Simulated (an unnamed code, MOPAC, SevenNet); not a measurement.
# How well does each level of theory give the elastic constant C44 of diamond?

Reference value: 579 GPa (measured, low temperature, zero-point motion not removed; as tabulated in Tanner et al. (2021), arXiv:2110.11888).

Q: What do PM6 semi-empirical Hartree-Fock (MOPAC), SevenNet-0, LDA, BLYP, PBE, PBEsol, revPBE, PBE-D3(BJ), r²SCAN, r²SCAN+rVV10, PBE0 give, and how far is each from the reference?

A: 
```
level (code)                             value (GPa)  cell (Å³/atom)  difference (%)
---------------------------------------  -----------  --------------  --------------
PM6 semi-empirical Hartree-Fock (MOPAC)          593            5.80            +2.4
SevenNet-0                                       354            5.69             -39
LDA (unnamed code)                                     594            5.51            +2.6
BLYP (unnamed code)                                    529            5.82            -8.6
PBE (unnamed code)                                     558            5.70            -3.6
PBEsol (unnamed code)                                  574            5.61            -0.9
revPBE (unnamed code)                                  547            5.76            -5.5
PBE-D3(BJ) (unnamed code)                              574            5.63            -0.9
r²SCAN (unnamed code)                                  587            5.64            +1.4
r²SCAN+rVV10 (unnamed code)                            590            5.63            +1.9
PBE0 (unnamed code)                                    609            5.57            +5.2
```

Once the reference is moved by up to 5.0 % (a margin picked here for doubts on the reference and the settings, and for temperature and zero-point motion) and values within 1.7 % count as equal, the nearest can be PBEsol (-0.9 %), PBE-D3(BJ) (-0.9 %), r²SCAN (+1.4 %), r²SCAN+rVV10 (+1.9 %), PM6 semi-empirical Hartree-Fock (MOPAC) (+2.4 %), LDA (+2.6 %), PBE (-3.6 %), PBE0 (+5.2 %) or revPBE (-5.5 %). Among them SevenNet-0 (-39 %) misses by most. Within 20 %: PM6 semi-empirical Hartree-Fock (MOPAC), LDA, BLYP, PBE, PBEsol, revPBE, PBE-D3(BJ), r²SCAN, r²SCAN+rVV10, PBE0.

The measured value isn't corrected to a static lattice, so vibrations enter the comparison.  PM6 semi-empirical Hartree-Fock (MOPAC): the method was fitted mainly to molecules. PM6 semi-empirical Hartree-Fock (MOPAC): the run uses a supercell at the zone centre in place of a k mesh. PBE-D3(BJ): the dispersion coefficients are held fixed in the derivatives. Each level is taken at its own relaxed cell. Cutoffs and k meshes differ between the levels. The unnamed code's density-functional and Hartree–Fock values are scalar-relativistic unless marked +SOC, with PAW data made under PBE.

Machine-learned potentials (SevenNet-0) are trained on DFT data: a solid inside that data is no test of them.

Differences are worked out from the printed values.

The unnamed code is a quantum-chemistry and plane-wave program.
